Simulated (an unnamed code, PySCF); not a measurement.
For zinc-blende AlAs, revPBE (plane waves, PAW; the unnamed code) gives:

| Item | Value |
|---|---|
| lattice constant a | 5.761 Å |
| bulk modulus B0 | 64.4 GPa |
| cohesive energy | 3.39 eV/atom |

What does MP2 (PySCF, GTH pseudopotentials, Gaussian basis) give for the same quantities?


- lattice constant a: 5.620 Å (shrinks by 2.4 %)
- bulk modulus: 82.1 GPa (rises by 27 %)
- cohesive energy: 4.19 eV/atom (grows by 0.80 eV/atom)

For comparison: lattice constant a 5.649 Å (measured, static lattice: zero-point anharmonic expansion removed; as tabulated in Mejia-Rodriguez and Trickey (2018), arXiv:1807.09216); bulk modulus 75 GPa (measured, 0 K value with the zero-point phonon effect removed; as tabulated in Mejia-Rodriguez and Trickey (2018), arXiv:1807.09216); cohesive energy 3.82 eV/atom (measured, static lattice: zero-point vibration energy added, our sources range from 3.82 to 4.00; as tabulated in Mejia-Rodriguez and Trickey (2018), arXiv:1807.09216).

Changes are worked out from the printed values.

Unless a cell is named, each level is at its own relaxed cell (revPBE 23.89, MP2 22.19 Å³/atom).

The unnamed code's density-functional and Hartree–Fock values are scalar-relativistic unless marked +SOC, with PAW data made under PBE.
